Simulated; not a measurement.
In DFT-PBE+D3(BJ) with PAW potentials, Bi2Te3 in the trigonal phase (R-3m; Bi on 6c, Te on 6c, Te on 3a) relaxes to a = 4.387 Å, c = 30.281 Å. Bi has 6 nearest neighbours from 3.07 Å (octahedral); Te on 6c has 3 nearest neighbours from 3.07 Å (trigonal pyramidal); Te on 3a has 6 nearest neighbours from 3.24 Å (octahedral). Against the elements it lies at -0.23 eV/atom, with no fitted shifts.

The Kohn–Sham gap is 0.26 eV (direct). The valence maximum lies at Γ and the conduction minimum at Γ. The screened hybrid HSE06 puts the gap at 0.61 eV. Gap from PBE+D3(BJ) with spin–orbit coupling: about 0.15 eV on the mesh and path. Electrons at the band edge weigh 0.073, 0.073, 0.13 mₑ (principal values). The hole mass is 0.051, 0.051, 0.14 mₑ (principal values).

An equation-of-state fit gives a bulk modulus of 345 kbar. The relaxed-ion elastic constants in GPa are C11 = 74.9, C12 = 18.3, C13 = 27.3, C14 = -18.3, C33 = 49.3, C44 = 34.7. The elastic constants imply a Debye temperature near 176 K. Without the LO–TO term the highest mode at Γ lies at 4.24 THz. Bader charges are Bi +0.68, Te -0.61 to -0.38 e.

Measured, for comparison: a (Å) 4.386 [temperature not stated; as given in Xin Luo, Michael B. Sullivan, Su Ying Quek, Physical Review B (2012), arXiv:1308.1523] against 4.387; c (Å) 30.497 [temperature not stated; as given in Xin Luo, Michael B. Sullivan, Su Ying Quek, Physical Review B (2012), arXiv:1308.1523] against 30.281; B₀ (GPa) 37.0 [temperature not stated; sources disagree; as given in Cormac Toher, Corey Oses, Jose J. Plata et al., Physical Review Materials (2017), arXiv:1611.05714] against 34.5. The calculation is for a static lattice.

Symmetry was held in the PBE+D3(BJ) relaxation; of distortions, only those at the zone centre were tested. The references are the lowest solids computed at this level, not always the standard phases. Spin–orbit coupling is left out wherever it is not named.

Potentials: the later of the program's two PAW sets.
